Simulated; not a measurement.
**BSiH₂ (quartet): PBE, r2SCAN, PBE0, B3LYP, wB97M-V, B2PLYP over vertical spin and charge gaps, cc-pVTZ**

How well do these functionals follow the top wave-function level for BSiH₂ (quartet) over vertical spin and charge gaps?

Program: an electronic-structure code, Gaussian basis. Level of theory: cc-pVTZ, all electrons in the functionals, frozen cores in the correlation of double hybrids and RPA. These are calculated values, not measurements.

Plan: PBE, r2SCAN, PBE0, B3LYP, wB97M-V, B2PLYP, at charge 0, quartet; charge 0, doublet; charge 0, sextet; charge 1, triplet; charge 1, quintet.

7 further runs of the same task are left out: 2 for a known fault of the program, 5 set aside as unsound or not needed.

## (1) The geometry

The geometry is a PBE0/def2-TZVP stationary point (not a proven minimum).

4 atoms, charge 0, spin multiplicity 4.

Atoms are counted from 1 here; the program's logs count them from 0.

Bond lengths: Si1–B2 1.871 Å, Si1–H3 1.488 Å, Si1–H4 1.488 Å. Angles: B2–Si1–H3 125.4°, B2–Si1–H4 125.4°, H3–Si1–H4 109.2°.

No dispersion term is added; wB97M-V holds VV10 nonlocal correlation. B3LYP takes the VWN-RPA correlation.

The geometry shown and the zero of energy belong to the point charge 0, quartet. The yardstick, UCCSDT(Q), and other wave-function levels (R restricted, U unrestricted, valence and pair active spaces) come from earlier runs.

## (2) PBE, charge 0, quartet

in.yaml reads:

```yaml
crystal:
  periodic: [false, false, false]
  atoms:
    - {symbol: Si, position_ang: [0.000000, 0.000000, 0.451790]}
    - {symbol: B, position_ang: [0.000000, 0.000000, -1.418773]}
    - {symbol: H, position_ang: [0.000000, 1.212692, 1.314369]}
    - {symbol: H, position_ang: [0.000000, -1.212692, 1.314369]}
basis:
  gaussian: {orbitals: cc-pVTZ}
magnetization: {spin_polarized: true, initial_magnetization: 3}
hamiltonian: {xc: {name: PBE}}
output: {orbitals: {seedname: orbitals}}
```

The run is started by

```bash
$ dft run in.yaml --threads 2 --pin off --events-out ev --progress --plain --max-ram 24576MiB --backend cuda --devices 0, --max-vram 18GiB
```

Standard output, shortened:

```text
Functional definition: PBE
  name "PBE"
  cite "Perdew, Burke & Ernzerhof, Phys. Rev. Lett. 77, 3865 (1996) doi:10.1103/PhysRevLett.77.3865"
  parent pbe
[...]
607 factors; their error is unknown
[...]
mean field -8575.82100287 eV, -315.1556089551 hartree, gradient 1.6e-5 eV, S^2 3.752076; 0 other end points of the search recorded, 0 dependent functions left out
reference -8575.82103805 eV, -315.1556102481 hartree; 12, 9 occupied and 80, 83 virtual orbitals, 607 factors
Total energy: -8575.82103805 eV, -315.1556102481 hartree
```

Run time: 9 s. Hardware: 1 × H100 (card shared with other runs) with 2 threads of AMD EPYC 7R13, shared host; peak host memory 0.76 GiB.

From the report: ⟨S²⟩ of the determinant 3.752 (pure quartet: 3.75).

## (3) PBE, charge 0, doublet

in.yaml, as its differences from that of step 2:

```diff
@@ -9,3 +9,3 @@
   gaussian: {orbitals: cc-pVTZ}
-magnetization: {spin_polarized: true, initial_magnetization: 3}
+magnetization: {spin_polarized: true, initial_magnetization: 1}
 hamiltonian: {xc: {name: PBE}}
```

The command is unchanged.

Standard output, shortened:

```text
Functional definition: PBE
  name "PBE"
  cite "Perdew, Burke & Ernzerhof, Phys. Rev. Lett. 77, 3865 (1996) doi:10.1103/PhysRevLett.77.3865"
  parent pbe
[...]
607 factors; their error is unknown
[...]
mean field -8576.01224802 eV, -315.1626370850 hartree, gradient 7.4e-6 eV, S^2 0.818957; 19 other end points of the search recorded, 0 dependent functions left out
reference -8576.01228070 eV, -315.1626382859 hartree; 11, 10 occupied and 81, 82 virtual orbitals, 607 factors
Total energy: -8576.01228070 eV, -315.1626382859 hartree
```

It took 7.5 s on 1 × H100 (card shared with other runs) with 2 threads of AMD EPYC 7R13, shared host; peak host memory 0.77 GiB.

From the report: ⟨S²⟩ of the determinant 0.819 (pure doublet: 0.75).

From charge 0, quartet: -18.5 kJ/mol.

## (4) PBE, charge 0, sextet

in.yaml, as its differences from that of step 3:

```diff
@@ -9,3 +9,3 @@
   gaussian: {orbitals: cc-pVTZ}
-magnetization: {spin_polarized: true, initial_magnetization: 1}
+magnetization: {spin_polarized: true, initial_magnetization: 5}
 hamiltonian: {xc: {name: PBE}}
```

Same command.

Standard output, shortened:

```text
Functional definition: PBE
  name "PBE"
  cite "Perdew, Burke & Ernzerhof, Phys. Rev. Lett. 77, 3865 (1996) doi:10.1103/PhysRevLett.77.3865"
  parent pbe
[...]
607 factors; their error is unknown
[...]
mean field -8569.39817849 eV, -314.9195745128 hartree, gradient 1.2e-5 eV, S^2 8.753157; 7 other end points of the search recorded, 0 dependent functions left out
reference -8569.39821354 eV, -314.9195758007 hartree; 13, 8 occupied and 79, 84 virtual orbitals, 607 factors
Total energy: -8569.39821354 eV, -314.9195758007 hartree
```

It took 14 s on 1 × H100 (card shared with other runs) with 2 threads of AMD EPYC 7R13, shared host; peak host memory 0.77 GiB.

From the report: ⟨S²⟩ of the determinant 8.753 (pure sextet: 8.75).

From charge 0, quartet: +619.7 kJ/mol.

## (5) PBE, charge 1, triplet

in.yaml, as its differences from that of step 4:

```diff
@@ -9,3 +9,4 @@
   gaussian: {orbitals: cc-pVTZ}
-magnetization: {spin_polarized: true, initial_magnetization: 5}
+total_charge: 1
+magnetization: {spin_polarized: true, initial_magnetization: 2}
 hamiltonian: {xc: {name: PBE}}
```

Same command.

Standard output, shortened:

```text
Functional definition: PBE
  name "PBE"
  cite "Perdew, Burke & Ernzerhof, Phys. Rev. Lett. 77, 3865 (1996) doi:10.1103/PhysRevLett.77.3865"
  parent pbe
[...]
607 factors; their error is unknown
[...]
mean field -8567.95611452 eV, -314.8665796393 hartree, gradient 2.0e-5 eV, S^2 2.004003; 0 other end points of the search recorded, 0 dependent functions left out
reference -8567.95615276 eV, -314.8665810447 hartree; 11, 9 occupied and 81, 83 virtual orbitals, 607 factors
Total energy: -8567.95615276 eV, -314.8665810447 hartree
```

Run time: 10 s. Hardware: 1 × H100 (card shared with other runs) with 2 threads of AMD EPYC 7R13, shared host; peak host memory 0.76 GiB.

From the report: ⟨S²⟩ of the determinant 2.004 (pure triplet: 2.00).

From charge 0, quartet: +758.8 kJ/mol.

## (6) PBE, charge 1, quintet

in.yaml, as its differences from that of step 5:

```diff
@@ -10,3 +10,3 @@
 total_charge: 1
-magnetization: {spin_polarized: true, initial_magnetization: 2}
+magnetization: {spin_polarized: true, initial_magnetization: 4}
 hamiltonian: {xc: {name: PBE}}
```

Same command.

Standard output, shortened:

```text
Functional definition: PBE
  name "PBE"
  cite "Perdew, Burke & Ernzerhof, Phys. Rev. Lett. 77, 3865 (1996) doi:10.1103/PhysRevLett.77.3865"
  parent pbe
[...]
607 factors; their error is unknown
[...]
mean field -8563.38038356 eV, -314.6984246283 hartree, gradient 4.4e-6 eV, S^2 6.008224; 6 other end points of the search recorded, 0 dependent functions left out
reference -8563.38042306 eV, -314.6984260796 hartree; 12, 8 occupied and 80, 84 virtual orbitals, 607 factors
Total energy: -8563.38042306 eV, -314.6984260796 hartree
```

Wall time 9.5 s (1 × H100 (card shared with other runs) with 2 threads of AMD EPYC 7R13, shared host); peak host memory 0.76 GiB.

From the report: ⟨S²⟩ of the determinant 6.008 (pure quintet: 6.00).

From charge 0, quartet: +1200.3 kJ/mol.

## (7) r2SCAN, charge 0, quartet

in.yaml, as its differences from that of step 6:

```diff
@@ -9,5 +9,4 @@
   gaussian: {orbitals: cc-pVTZ}
-total_charge: 1
-magnetization: {spin_polarized: true, initial_magnetization: 4}
-hamiltonian: {xc: {name: PBE}}
-output: {orbitals: {seedname: orbitals}}
+magnetization: {spin_polarized: true, initial_magnetization: 3}
+hamiltonian: {xc: {name: r2SCAN}}
+output: {forces: true}
```

The command is unchanged.

Standard output:

```text
Functional definition: r2SCAN
  name "r2SCAN"
  cite "Furness, Kaplan, Ning, Perdew & Sun, J. Phys. Chem. Lett. 11, 8208 (2020) doi:10.1021/acs.jpclett.0c02405"
  cite "Furness, Kaplan, Ning, Perdew & Sun, J. Phys. Chem. Lett. 11, 9248 (2020) doi:10.1021/acs.jpclett.0c03077"
  parent r2scan
  parameter k0 = 0.174
  parameter k1 = 0.065
  parameter a1 = 4.9479
  exchange = r2scan_x(k0 = k0, k1 = k1, a1 = a1)
  correlation = r2scan_c
607 factors; their error is unknown
mean field evaluation 1: about -8579.2886 eV, gradient 1.0e1 eV
mean field evaluation 2: about -8579.6698 eV, gradient 7.6e0 eV
mean field evaluation 4: about -8580.1655 eV, gradient 9.9e-1 eV
mean field evaluation 8: about -8580.1461 eV, gradient 1.7e-2 eV
mean field -8580.14606893 eV, -315.3145522011 hartree, gradient 4.4e-5 eV, S^2 3.754246; 0 other end points of the search recorded, 0 dependent functions left out
the calculation of the forces begins
reference -8580.14608130 eV, -315.3145526559 hartree; 12, 9 occupied and 80, 83 virtual orbitals, 607 factors
Total energy: -8580.14608130 eV, -315.3145526559 hartree
Atom 0 at     0.000000     0.000000     0.451790 Å, force    -0.000000     0.000000     0.111989 eV/Å
Atom 1 at     0.000000     0.000000    -1.418773 Å, force     0.000000    -0.000000    -0.202109 eV/Å
Atom 2 at     0.000000     1.212692     1.314369 Å, force     0.000000     0.034853     0.045060 eV/Å
Atom 3 at     0.000000    -1.212692     1.314369 Å, force    -0.000000    -0.034853     0.045060 eV/Å
Dipole moment:     0.000000    -0.000000     0.272231 e Å
```

It took 7.5 s on 1 × H100 (card shared with other runs) with 2 threads of AMD EPYC 7R13, shared host; peak host memory 0.78 GiB.

From the report: ⟨S²⟩ of the determinant 3.754 (pure quartet: 3.75).

## (8) r2SCAN, charge 0, doublet

in.yaml, as its differences from that of step 7:

```diff
@@ -9,4 +9,3 @@
   gaussian: {orbitals: cc-pVTZ}
-magnetization: {spin_polarized: true, initial_magnetization: 3}
+magnetization: {spin_polarized: true, initial_magnetization: 1}
 hamiltonian: {xc: {name: r2SCAN}}
-output: {forces: true}
```

The command is unchanged.

Standard output, shortened:

```text
Functional definition: r2SCAN
  name "r2SCAN"
  cite "Furness, Kaplan, Ning, Perdew & Sun, J. Phys. Chem. Lett. 11, 8208 (2020) doi:10.1021/acs.jpclett.0c02405"
  cite "Furness, Kaplan, Ning, Perdew & Sun, J. Phys. Chem. Lett. 11, 9248 (2020) doi:10.1021/acs.jpclett.0c03077"
  parent r2scan
[...]
607 factors; their error is unknown
[...]
mean field -8580.17195544 eV, -315.3155035128 hartree, gradient 2.2e-5 eV, S^2 1.117749; 14 other end points of the search recorded, 0 dependent functions left out
reference -8580.17196719 eV, -315.3155039450 hartree; 11, 10 occupied and 81, 82 virtual orbitals, 607 factors
Total energy: -8580.17196719 eV, -315.3155039450 hartree
```

Run time: 16 s. Hardware: 1 × H100 (card shared with other runs) with 2 threads of AMD EPYC 7R13, shared host; peak host memory 0.79 GiB.

From the report: ⟨S²⟩ of the determinant 1.118 (pure doublet: 0.75).

From charge 0, quartet: -2.5 kJ/mol.

## (9) r2SCAN, charge 0, sextet

in.yaml, as its differences from that of step 8:

```diff
@@ -9,3 +9,3 @@
   gaussian: {orbitals: cc-pVTZ}
-magnetization: {spin_polarized: true, initial_magnetization: 1}
+magnetization: {spin_polarized: true, initial_magnetization: 5}
 hamiltonian: {xc: {name: r2SCAN}}
```

Same command.

Standard output, shortened:

```text
Functional definition: r2SCAN
  name "r2SCAN"
  cite "Furness, Kaplan, Ning, Perdew & Sun, J. Phys. Chem. Lett. 11, 8208 (2020) doi:10.1021/acs.jpclett.0c02405"
  cite "Furness, Kaplan, Ning, Perdew & Sun, J. Phys. Chem. Lett. 11, 9248 (2020) doi:10.1021/acs.jpclett.0c03077"
  parent r2scan
[...]
607 factors; their error is unknown
[...]
mean field -8573.88405361 eV, -315.0844273830 hartree, gradient 1.6e-5 eV, S^2 8.757895; 4 other end points of the search recorded, 0 dependent functions left out
reference -8573.88406603 eV, -315.0844278391 hartree; 13, 8 occupied and 79, 84 virtual orbitals, 607 factors
Total energy: -8573.88406603 eV, -315.0844278391 hartree
```

Run time: 12 s. Hardware: 1 × H100 (card shared with other runs) with 2 threads of AMD EPYC 7R13, shared host; peak host memory 0.78 GiB.

From the report: ⟨S²⟩ of the determinant 8.758 (pure sextet: 8.75).

From charge 0, quartet: +604.2 kJ/mol.

## (10) r2SCAN, charge 1, triplet

in.yaml, as its differences from that of step 9:

```diff
@@ -9,3 +9,5 @@
   gaussian: {orbitals: cc-pVTZ}
-magnetization: {spin_polarized: true, initial_magnetization: 5}
+total_charge: 1
+magnetization: {spin_polarized: true, initial_magnetization: 2}
 hamiltonian: {xc: {name: r2SCAN}}
+output: {forces: true}
```

The command is unchanged.

Standard output:

```text
Functional definition: r2SCAN
  name "r2SCAN"
  cite "Furness, Kaplan, Ning, Perdew & Sun, J. Phys. Chem. Lett. 11, 8208 (2020) doi:10.1021/acs.jpclett.0c02405"
  cite "Furness, Kaplan, Ning, Perdew & Sun, J. Phys. Chem. Lett. 11, 9248 (2020) doi:10.1021/acs.jpclett.0c03077"
  parent r2scan
  parameter k0 = 0.174
  parameter k1 = 0.065
  parameter a1 = 4.9479
  exchange = r2scan_x(k0 = k0, k1 = k1, a1 = a1)
  correlation = r2scan_c
607 factors; their error is unknown
mean field evaluation 1: about -8571.1149 eV, gradient 1.2e1 eV
mean field evaluation 2: about -8571.2380 eV, gradient 1.1e1 eV
mean field evaluation 4: about -8572.2145 eV, gradient 9.0e-1 eV
mean field evaluation 8: about -8572.1937 eV, gradient 1.3e-2 eV
mean field -8572.19374865 eV, -315.0223098214 hartree, gradient 7.4e-5 eV, S^2 2.006014; 0 other end points of the search recorded, 0 dependent functions left out
the calculation of the forces begins
reference -8572.19376207 eV, -315.0223103144 hartree; 11, 9 occupied and 81, 83 virtual orbitals, 607 factors
Total energy: -8572.19376207 eV, -315.0223103144 hartree
Atom 0 at     0.000000     0.000000     0.451790 Å, force    -0.000000     0.000000     2.281567 eV/Å
Atom 1 at     0.000000     0.000000    -1.418773 Å, force     0.000000     0.000000    -1.312897 eV/Å
Atom 2 at     0.000000     1.212692     1.314369 Å, force     0.000000     0.161800    -0.484335 eV/Å
Atom 3 at     0.000000    -1.212692     1.314369 Å, force     0.000000    -0.161800    -0.484335 eV/Å
Dipole moment:     0.000000    -0.000000    -0.199897 e Å
```

Run time: 8 s. Hardware: 1 × H100 (card shared with other runs) with 2 threads of AMD EPYC 7R13, shared host; peak host memory 0.78 GiB.

From the report: ⟨S²⟩ of the determinant 2.006 (pure triplet: 2.00).

From charge 0, quartet: +767.3 kJ/mol.

## (11) r2SCAN, charge 1, quintet

in.yaml, as its differences from that of step 10:

```diff
@@ -10,3 +10,3 @@
 total_charge: 1
-magnetization: {spin_polarized: true, initial_magnetization: 2}
+magnetization: {spin_polarized: true, initial_magnetization: 4}
 hamiltonian: {xc: {name: r2SCAN}}
```

Launched as before.

Standard output:

```text
Functional definition: r2SCAN
  name "r2SCAN"
  cite "Furness, Kaplan, Ning, Perdew & Sun, J. Phys. Chem. Lett. 11, 8208 (2020) doi:10.1021/acs.jpclett.0c02405"
  cite "Furness, Kaplan, Ning, Perdew & Sun, J. Phys. Chem. Lett. 11, 9248 (2020) doi:10.1021/acs.jpclett.0c03077"
  parent r2scan
  parameter k0 = 0.174
  parameter k1 = 0.065
  parameter a1 = 4.9479
  exchange = r2scan_x(k0 = k0, k1 = k1, a1 = a1)
  correlation = r2scan_c
607 factors; their error is unknown
mean field evaluation 1: about -8565.3354 eV, gradient 1.7e1 eV
mean field evaluation 2: about -8556.6040 eV, gradient 3.1e1 eV
mean field evaluation 4: about -8567.5800 eV, gradient 3.0e0 eV
mean field evaluation 8: about -8567.6291 eV, gradient 1.2e-1 eV
mean field evaluation 16: about -8567.6292 eV, gradient 2.6e-5 eV
mean field evaluation 32: about -8567.4158 eV, gradient 6.5e-6 eV
mean field -8567.62922774 eV, -314.8545667716 hartree, gradient 1.6e-6 eV, S^2 6.018725; 3 other end points of the search recorded, 0 dependent functions left out
the calculation of the forces begins
reference -8567.62924133 eV, -314.8545672711 hartree; 12, 8 occupied and 80, 84 virtual orbitals, 607 factors
Total energy: -8567.62924133 eV, -314.8545672711 hartree
Atom 0 at     0.000000     0.000000     0.451790 Å, force    -0.000000     0.000000    -4.343212 eV/Å
Atom 1 at     0.000000     0.000000    -1.418773 Å, force     0.000000    -0.000000    -0.305119 eV/Å
Atom 2 at     0.000000     1.212692     1.314369 Å, force     0.000000     1.054900     2.324166 eV/Å
Atom 3 at     0.000000    -1.212692     1.314369 Å, force     0.000000    -1.054900     2.324166 eV/Å
Dipole moment:     0.000000    -0.000000     0.506342 e Å
```

It took 9.5 s on 1 × H100 (card shared with other runs) with 2 threads of AMD EPYC 7R13, shared host; peak host memory 0.78 GiB.

From the report: ⟨S²⟩ of the determinant 6.019 (pure quintet: 6.00).

From charge 0, quartet: +1207.7 kJ/mol.

## (12) PBE0, charge 0, quartet

in.yaml, as its differences from that of step 11:

```diff
@@ -9,5 +9,4 @@
   gaussian: {orbitals: cc-pVTZ}
-total_charge: 1
-magnetization: {spin_polarized: true, initial_magnetization: 4}
-hamiltonian: {xc: {name: r2SCAN}}
-output: {forces: true}
+magnetization: {spin_polarized: true, initial_magnetization: 3}
+hamiltonian: {xc: {name: PBE0}}
+output: {forces: true, orbitals: {seedname: orbitals}}
```

The command is unchanged.

Standard output, shortened:

```text
Functional definition: PBE0
  name "PBE0"
  cite "Adamo & Barone, J. Chem. Phys. 110, 6158 (1999) doi:10.1063/1.478522"
  cite "Perdew, Burke & Ernzerhof, Phys. Rev. Lett. 77, 3865 (1996) doi:10.1103/PhysRevLett.77.3865"
  parent pbe
[...]
616 factors; their error is unknown
[...]
mean field -8576.81892358 eV, -315.1922818651 hartree, gradient 3.4e-5 eV, S^2 3.752463; 0 other end points of the search recorded, 0 dependent functions left out
[...]
Total energy: -8576.81895025 eV, -315.1922828452 hartree
Atom 0 at     0.000000     0.000000     0.451790 Å, force     0.000000     0.000000     0.027662 eV/Å
Atom 1 at     0.000000     0.000000    -1.418773 Å, force    -0.000000    -0.000000    -0.089196 eV/Å
Atom 2 at     0.000000     1.212692     1.314369 Å, force    -0.000000     0.038656     0.030767 eV/Å
Atom 3 at     0.000000    -1.212692     1.314369 Å, force    -0.000000    -0.038656     0.030767 eV/Å
Dipole moment:     0.000000    -0.000000     0.293743 e Å
```

Wall time 14 s (1 × H100 (card shared with other runs) with 2 threads of AMD EPYC 7R13, shared host); peak host memory 0.79 GiB.

From the report: ⟨S²⟩ of the determinant 3.752 (pure quartet: 3.75).

The fields below are evaluated on a grid from the run's orbitals.

Frontier orbitals at PBE0/cc-pVTZ (alpha spin), with the share of their density that lies nearest to each atom:

```csv
orbital,energy (eV),lies on
HOMO,-5.60,B2 83 %
LUMO,-1.71,"B2 55 %; Si1 24 %; H3, H4 about 11 % each"
```

ELF in a plane through or near 4 of the atoms.

Ten even steps from '0' (0.00) to '9' (1.00):
```
0000000000000000000000000000
0000000000000000000000000000
0000000000000000000000000000
0000000000000014664200000000
0000012321000069999851000000
0001356664100289999984000000
0013568876321499999995000000
0025788888753499999984000000
0046788656873125998631000000
0046885262862772242100000000
0046885263862762243100000000
0046788756873015998631000000
0025788888753489999984000000
0013567876321499999995000000
0001356664100289999984000000
0000012321000069999851000000
0000000000000014665200000000
0000000000000000000000000000
0000000000000000000000000000
0000000000000000000000000000
```
The map spans 8.9 Å across and 7.6 Å up, centred on the molecule. Atoms in the plane (x, y in Å): Si1 (0.0, 0.0), B2 (-1.8, 0.0), H3 (0.9, 1.2), H4 (0.9, -1.2).

On the surface of density 0.002 e/bohr³ the electrostatic potential runs from -0.53 V near B2 to 1.53 V near Si1.

The spin density lies nearest to B2 72 %; Si1 21 %.

## (13) PBE0, charge 0, doublet

in.yaml, as its differences from that of step 12:

```diff
@@ -9,4 +9,4 @@
   gaussian: {orbitals: cc-pVTZ}
-magnetization: {spin_polarized: true, initial_magnetization: 3}
+magnetization: {spin_polarized: true, initial_magnetization: 1}
 hamiltonian: {xc: {name: PBE0}}
-output: {forces: true, orbitals: {seedname: orbitals}}
+output: {orbitals: {seedname: orbitals}}
```

The command is unchanged.

Standard output, shortened:

```text
Functional definition: PBE0
  name "PBE0"
  cite "Adamo & Barone, J. Chem. Phys. 110, 6158 (1999) doi:10.1063/1.478522"
  cite "Perdew, Burke & Ernzerhof, Phys. Rev. Lett. 77, 3865 (1996) doi:10.1103/PhysRevLett.77.3865"
  parent pbe
[...]
616 factors; their error is unknown
[...]
mean field -8576.89209738 eV, -315.1949709526 hartree, gradient 2.1e-6 eV, S^2 0.876768; 10 other end points of the search recorded, 0 dependent functions left out
reference -8576.89212215 eV, -315.1949718627 hartree; 11, 10 occupied and 81, 82 virtual orbitals, 616 factors
Total energy: -8576.89212215 eV, -315.1949718627 hartree
```

Wall time 8 s (1 × H100 (card shared with other runs) with 2 threads of AMD EPYC 7R13, shared host); peak host memory 0.79 GiB.

From the report: ⟨S²⟩ of the determinant 0.877 (pure doublet: 0.75).

From charge 0, quartet: -7.1 kJ/mol.

## (14) PBE0, charge 0, sextet

in.yaml, as its differences from that of step 13:

```diff
@@ -9,3 +9,3 @@
   gaussian: {orbitals: cc-pVTZ}
-magnetization: {spin_polarized: true, initial_magnetization: 1}
+magnetization: {spin_polarized: true, initial_magnetization: 5}
 hamiltonian: {xc: {name: PBE0}}
```

Same command.

Standard output, shortened:

```text
Functional definition: PBE0
  name "PBE0"
  cite "Adamo & Barone, J. Chem. Phys. 110, 6158 (1999) doi:10.1063/1.478522"
  cite "Perdew, Burke & Ernzerhof, Phys. Rev. Lett. 77, 3865 (1996) doi:10.1103/PhysRevLett.77.3865"
  parent pbe
[...]
616 factors; their error is unknown
[...]
mean field -8570.33230669 eV, -314.9539030909 hartree, gradient 4.1e-6 eV, S^2 8.754704; 3 other end points of the search recorded, 0 dependent functions left out
reference -8570.33233307 eV, -314.9539040605 hartree; 13, 8 occupied and 79, 84 virtual orbitals, 616 factors
Total energy: -8570.33233307 eV, -314.9539040605 hartree
```

It took 12 s on 1 × H100 (card shared with other runs) with 2 threads of AMD EPYC 7R13, shared host; peak host memory 0.78 GiB.

From the report: ⟨S²⟩ of the determinant 8.755 (pure sextet: 8.75).

From charge 0, quartet: +625.9 kJ/mol.

(Continued in part 2 of 3.)
